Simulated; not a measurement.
**AlBH (doublet): correlated methods under varied settings at angle B1–Al2–H3 = 141.7°**

Aim: run AlBH (doublet) at one geometry under a spread of methods and options, and see what each costs and gives.

The runs use an electronic-structure code, Gaussian basis; the settings change from run to run.

14 further runs of the same task are left out: 8 that didn't finish, 6 set aside as unsound or not needed.

## (1) The geometry

The geometry derives from a PBE0/def2-TZVP stationary point (not a proven minimum). One angle is set to the value named; bond lengths are kept.

3 atoms, charge 0, spin multiplicity 2.

Atoms are counted from 1 here; the program's logs count them from 0.

Bond lengths: B1–Al2 2.077 Å, Al2–H3 1.601 Å. Angles: B1–Al2–H3 141.7°.

## (2) CCSDT on UHF/6-31G

File in.yaml:

```yaml
crystal:
  periodic: [false, false, false]
  atoms:
    - {symbol: B, position_ang: [0.000000, 0.075126, 1.529054]}
    - {symbol: Al, position_ang: [0.000000, 0.008162, -0.546523]}
    - {symbol: H, position_ang: [0.000000, -1.024277, -1.770506]}
basis:
  gaussian: {orbitals: 6-31G, point_charges: [{charge: 1.00, position_ang: [4.703, -0.852, -0.212]}]}
magnetization: {spin_polarized: true, initial_magnetization: 1}
correlation: {method: ccsdt, electrons: valence}
scf: {omitted_lower_state_checks: [cluster_reference]}
```

The run is started by

```sh
$ dft run in.yaml --threads 1 --pin off --events-out ev --progress --plain --max-ram 2393MiB
```

What it wrote, shortened:

```text
Functional definition: HF
  name "HF"
  cite "Fock, Z. Phys. 61, 126 (1930) doi:10.1007/BF01340294"
  parent pbe
[...]
504 factors; integrals over basis functions are off by at most 1.7e-7 eV
[...]
mean field -7264.77669050 eV, -266.9756191334 hartree, gradient 2.4e-6 eV, S^2 1.680251; 16 other end points of the search recorded, 0 dependent functions left out
6 core orbitals not correlated: weight in the atoms' cores, before any rotation towards them, 1.000 or more for the frozen orbitals, at most 0.000 for the correlated occupied ones
reference -7264.77669050 eV, -266.9756191334 hartree; 4, 3 occupied and 14, 15 virtual orbitals, 504 factors
second order -1.32772246 eV of doubles, -0.00000000 eV of singles
cycle   1  -1.70963684 eV  change   -3.8e-1 eV  update   8.0e-2
[...]
cycle  70  -2.48077937 eV  change   -4.6e-8 eV  update   2.8e-7
WARN: the results are in doubt because among natural orbitals full CI differs from the method by +0.237 eV
Total energy: -7267.25746987 eV, -267.0667860939 hartree
In doubt: among natural orbitals full CI differs from the method by +0.237 eV
Checks for a lower state left out: cluster_reference
```

Wall time 2.6 s (1 thread of Arm Neoverse V2, shared host).

From the report: ⟨S²⟩ of the determinant 1.680 (pure doublet: 0.75); correlation -2.4808 eV; T1 0.151; largest double amplitude 0.78. The determinant is far from a pure spin state, so its energy mixes those of several spin states (harmless only where they are near-degenerate, as at dissociation). Mind the lines of doubt at the end of the log.

## (3) CASCI(5,8)/6-31G

File in.yaml:

```yaml
crystal:
  periodic: [false, false, false]
  atoms:
    - {symbol: B, position_ang: [0.000000, 0.075126, 1.529054]}
    - {symbol: Al, position_ang: [0.000000, 0.008162, -0.546523]}
    - {symbol: H, position_ang: [0.000000, -1.024277, -1.770506]}
basis:
  gaussian: {orbitals: 6-31G}
magnetization: {spin_polarized: false, initial_magnetization: 1}
correlation: {active_space: {window: {electrons: 5, orbitals: 8}, fixed_orbitals: true, states: [{multiplicity: 2, weights: [1, 0.5, 1, 0.5]}]}}
output: {forces: true}
```

Same command.

What it wrote, shortened:

```text
Functional definition: HF
  name "HF"
  cite "Fock, Z. Phys. 61, 126 (1930) doi:10.1007/BF01340294"
  parent pbe
[...]
504 factors; integrals over basis functions are off by at most 1.7e-7 eV
[...]
mean field -7263.91121142 eV, -266.9438133638 hartree, gradient 2.3e-6 eV, S^2 0.750000; 14 other end points of the search recorded, 0 dependent functions left out
reference -7263.91121142 eV, -266.9438133638 hartree; 10, 9 occupied and 14, 15 virtual orbitals, 504 factors
state -7264.86820195 eV, -266.9789821172 hartree
state -7264.77731066 eV, -266.9756419240 hartree
state -7263.87257269 eV, -266.9423934167 hartree
state -7263.72324100 eV, -266.9369055783 hartree
[...]
Total energy: -7264.33035016 eV, -266.9592164284 hartree
Atom 0 at     0.000000     0.075126     1.529054 Å, force     0.000000    -0.030376     0.442039 eV/Å
Atom 1 at     0.000000     0.008162    -0.546523 Å, force    -0.000000     0.064929    -0.490812 eV/Å
Atom 2 at     0.000000    -1.024277    -1.770506 Å, force     0.000000    -0.034553     0.048773 eV/Å
Dipole moment:     0.000000     0.035031    -0.086743 e Å
```

It took 0.87 s on 1 thread of Arm Neoverse V2, shared host.

From the report: 776 determinants; active occupations (of the averaged states) 1.98, 1.39, 0.87, 0.57, 0.12, 0.04, 0.01, 0.00.

## (4) NEVPT4(SD)(5,7)/6-31G

in.yaml, as its differences from that of step 3:

```diff
@@ -9,3 +9,2 @@
 magnetization: {spin_polarized: false, initial_magnetization: 1}
-correlation: {active_space: {window: {electrons: 5, orbitals: 8}, fixed_orbitals: true, states: [{multiplicity: 2, weights: [1, 0.5, 1, 0.5]}]}}
-output: {forces: true}
+correlation: {method: fic_nevpt4_sd, electrons: outside_noble_gas, active_space: {window: {electrons: 5, orbitals: 7}}}
```

Launched as before.

What it wrote, shortened:

```text
Functional definition: HF
  name "HF"
  cite "Fock, Z. Phys. 61, 126 (1930) doi:10.1007/BF01340294"
  parent pbe
[...]
296 factors; integrals over basis functions are off by at most 1.5e-4 eV
[...]
mean field -7263.91115077 eV, -266.9438111351 hartree, gradient 1.8e-6 eV, S^2 0.750000; 14 other end points of the search recorded, 0 dependent functions left out
reference -7263.91115077 eV, -266.9438111351 hartree; 10, 9 occupied and 14, 15 virtual orbitals, 296 factors
state -7265.95725435 eV, -267.0190040546 hartree
state -7265.95725435 eV, -267.0190040546 hartree; corrected -7267.00752963 eV, -267.0576009593 hartree
state -7265.87538791 eV, -267.0159955186 hartree
state -7265.87538791 eV, -267.0159955186 hartree; corrected -7266.90702062 eV, -267.0539073212 hartree
state -7265.95725435 eV, -267.0190040546 hartree; corrected -7267.00752963 eV, -267.0576009593 hartree
the orbitals are reached from a further start. From the first start the search ends at -7265.87510155 eV, -267.0159849949 hartree
Total energy: -7267.00752963 eV, -267.0576009593 hartree
```

Run time: 4.3 s. Hardware: 1 thread of Arm Neoverse V2, shared host.

From the report: 370 determinants; active occupations 1.95, 1.71, 0.97, 0.25, 0.06, 0.05, 0.02.

## (5) CASCI(5,6)/def2-SVP

File in.yaml:

```yaml
crystal:
  periodic: [false, false, false]
  atoms:
    - {symbol: B, position_ang: [0.000000, 0.075126, 1.529054]}
    - {symbol: Al, position_ang: [0.000000, 0.008162, -0.546523]}
    - {symbol: H, position_ang: [0.000000, -1.024277, -1.770506]}
basis:
  gaussian: {orbitals: def2-SVP}
magnetization: {spin_polarized: false, initial_magnetization: 1}
correlation: {active_space: {window: {electrons: 5, orbitals: 6}, fixed_orbitals: true}}
accuracy: high
output: {forces: true}
```

The command is unchanged.

What it wrote, shortened:

```text
Functional definition: HF
  name "HF"
  cite "Fock, Z. Phys. 61, 126 (1930) doi:10.1007/BF01340294"
  parent pbe
[...]
695 factors; integrals over basis functions are off by at most 3.8e-9 eV
[...]
mean field -7262.14553531 eV, -266.8789259635 hartree, gradient 9.2e-9 eV, S^2 0.750000; 15 other end points of the search recorded, 0 dependent functions left out
reference -7262.14553531 eV, -266.8789259635 hartree; 10, 9 occupied and 27, 28 virtual orbitals, 695 factors
state -7262.83252528 eV, -266.9041723795 hartree
[...]
Total energy: -7262.83252528 eV, -266.9041723795 hartree
Atom 0 at     0.000000     0.075126     1.529054 Å, force     0.000000    -0.280472     0.742574 eV/Å
Atom 1 at     0.000000     0.008162    -0.546523 Å, force    -0.000000     0.446400    -1.157878 eV/Å
Atom 2 at     0.000000    -1.024277    -1.770506 Å, force    -0.000000    -0.165927     0.415304 eV/Å
Dipole moment:     0.000000    -0.040898    -0.203802 e Å
```

Wall time 1.4 s (1 thread of Arm Neoverse V2, shared host).

From the report: 152 determinants; active occupations 1.99, 1.83, 1.00, 0.13, 0.04, 0.01.

## (6) NEVPT4(SD)(7,7)/6-31G

File in.yaml:

```yaml
crystal:
  periodic: [false, false, false]
  atoms:
    - {symbol: B, position_ang: [0.000000, 0.075126, 1.529054]}
    - {symbol: Al, position_ang: [0.000000, 0.008162, -0.546523]}
    - {symbol: H, position_ang: [0.000000, -1.024277, -1.770506]}
basis:
  gaussian: {orbitals: 6-31G}
magnetization: {spin_polarized: false, initial_magnetization: 1}
hamiltonian: {pseudopotentials: {relativity: scalar}}
correlation: {method: fic_nevpt4_sd, electrons: outside_noble_gas, active_space: {window: {electrons: 7, orbitals: 7}, states: [{multiplicity: 2, weights: [1, 1]}, {multiplicity: 4, weights: [1]}], root: 1}}
accuracy: high
```

Launched as before.

What it wrote, shortened:

```text
Functional definition: HF
  name "HF"
  cite "Fock, Z. Phys. 61, 126 (1930) doi:10.1007/BF01340294"
  parent pbe
[...]
527 factors; integrals over basis functions are off by at most 3.9e-9 eV
[...]
mean field -7274.88052006 eV, -267.3469280211 hartree, gradient 2.1e-8 eV, S^2 0.750000; 14 other end points of the search recorded, 0 dependent functions left out
reference -7274.88052006 eV, -267.3469280211 hartree; 10, 9 occupied and 14, 15 virtual orbitals, 527 factors
state -7276.69352911 eV, -267.4135548746 hartree
state -7276.55466853 eV, -267.4084518426 hartree
state -7276.69352911 eV, -267.4135548746 hartree; corrected -7277.85486069 eV, -267.4562330231 hartree
state -7276.55466853 eV, -267.4084518426 hartree; corrected -7277.83491105 eV, -267.4554998874 hartree
state -7276.70134751 eV, -267.4138421956 hartree
state -7276.70134751 eV, -267.4138421956 hartree; corrected -7278.02306382 eV, -267.4624143740 hartree
state -7276.55407175 eV, -267.4084299113 hartree
state -7276.43973234 eV, -267.4042280154 hartree
state -7276.55407175 eV, -267.4084299113 hartree; corrected -7277.94213430 eV, -267.4594402692 hartree
state -7276.43973234 eV, -267.4042280154 hartree; corrected -7277.84823499 eV, -267.4559895332 hartree
state -7276.67507054 eV, -267.4128765350 hartree
state -7276.67507054 eV, -267.4128765350 hartree; corrected -7278.12843345 eV, -267.4662866365 hartree
state -7276.55407175 eV, -267.4084299113 hartree; corrected -7277.94213430 eV, -267.4594402692 hartree
state -7276.43973234 eV, -267.4042280154 hartree; corrected -7277.84823499 eV, -267.4559895332 hartree
state -7276.67507054 eV, -267.4128765350 hartree; corrected -7278.12843345 eV, -267.4662866365 hartree
WARN: the results are in doubt because another end's mean lies 0.094 eV lower, and its corrected mean 0.069 eV higher
Total energy: -7277.84823499 eV, -267.4559895332 hartree
Relativity: scalar
In doubt: another end's mean lies 0.094 eV lower, and its corrected mean 0.069 eV higher
```

Wall time 8 s (1 thread of Arm Neoverse V2, shared host).

From the report: 600 determinants; active occupations (of the averaged states) 1.99, 1.96, 1.47, 0.74, 0.67, 0.13, 0.04. Mind the lines of doubt at the end of the log.

## (7) CCSDT(Q) on ROHF/6-31G

File in.yaml:

```yaml
crystal:
  periodic: [false, false, false]
  atoms:
    - {symbol: B, position_ang: [0.000000, 0.075126, 1.529054]}
    - {symbol: Al, position_ang: [0.000000, 0.008162, -0.546523]}
    - {symbol: H, position_ang: [0.000000, -1.024277, -1.770506]}
basis:
  gaussian: {orbitals: 6-31G}
magnetization: {spin_polarized: false, initial_magnetization: 1}
correlation: {method: ccsdt_q, electrons: all}
scf: {omitted_lower_state_checks: [cluster_reference]}
```

Launched as before.

What it wrote, shortened:

```text
Functional definition: HF
  name "HF"
  cite "Fock, Z. Phys. 61, 126 (1930) doi:10.1007/BF01340294"
  parent pbe
[...]
504 factors; integrals over basis functions are off by at most 1.7e-7 eV
[...]
mean field -7263.91121142 eV, -266.9438133638 hartree, gradient 2.3e-6 eV, S^2 0.750000; 14 other end points of the search recorded, 0 dependent functions left out
reference -7263.91121142 eV, -266.9438133638 hartree; 10, 9 occupied and 14, 15 virtual orbitals, 504 factors
second order -2.11759379 eV of doubles, -0.02730142 eV of singles
cycle   1  -2.63811820 eV  change   -4.9e-1 eV  update   1.0e-1
[...]
cycle  27  -3.20649995 eV  change   -1.0e-6 eV  update   2.3e-6
perturbative correction -0.00879963 eV, -0.0003233803 hartree
Total energy: -7267.12651100 eV, -267.0619734440 hartree
Checks for a lower state left out: cluster_reference
```

Run time: 14 s. Hardware: 1 thread of Arm Neoverse V2, shared host; peak memory 0.4 GiB.

From the report: correlation -3.2153 eV; T1 0.020; largest double amplitude 0.22.

## (8) All runs side by side

Where basis and cores are those of an earlier FCI/6-31G run (-7267.0878 eV), and the state is the same kind, the miss against it is given. † marks a result that the program doubts.

| level | correlated | functions | energy (eV) | from FCI (meV) | time |
| --- | --- | --- | --- | --- | --- |
| CCSDT on UHF/6-31G (beside a point charge) † | valence | 24 | -7267.2575 |  | 2.6 s |
| CASCI(5,8)/6-31G (mean of several states) |  | 24 | -7264.3304 |  | 0.87 s |
| NEVPT4(SD)(5,7)/6-31G | outside noble gas | 24 | -7267.0075 | 80.3 | 4.3 s |
| CASCI(5,6)/def2-SVP |  | 37 | -7262.8325 |  | 1.4 s |
| NEVPT4(SD)(7,7)/6-31G (excited root 1 of an average, relativity set) † | outside noble gas | 24 | -7277.8482 |  | 8 s |
| CCSDT(Q) on ROHF/6-31G | all | 24 | -7267.1265 |  | 14 s |

## (9) Results

```
quantity                                              value
    runs                                                  6
quickest  CASCI(5,8)/6-31G (mean of several states), 0.87 s
 slowest                       CCSDT(Q) on ROHF/6-31G, 14 s
```

Total energies in different bases, with other cores or another treatment of relativity can't be set against each other. CCSDT(Q) on ROHF/6-31G took 16 times as long as CASCI(5,8)/6-31G (mean of several states); the jobs differ in more than the method.
